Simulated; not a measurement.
According to PBEsol (plane waves, PAW), Tl in the hcp (Mg type) structure (P6_3/mmc) relaxes to a = 3.461 Å, c = 5.512 Å. Tl has 12 nearest neighbours from 3.40 Å (anticuboctahedral).

Electronic character: metallic (no gap).

Measured, for comparison: V (Å³/atom) 27.99 [static lattice; 0 K; as given in K. Lejaeghere, V. Van Speybroeck, G. Van Oost et al., Critical reviews in solid state and materials sciences (2013), arXiv:1204.2733] against 28.59. The calculation is for a static lattice.

The PBEsol relaxation kept the symmetry of its start. Axis ratios of metals converge slowly with the k-mesh, so a and c are less sure than the volume. Scalar-relativistic: spin–orbit coupling is off unless named, which matters more the heavier the elements.

Potentials: the earlier of the program's two PAW sets. The files were generated under PBE; for other functionals the program regenerates the frozen cores, and for LDA and PBEsol the local potential too.
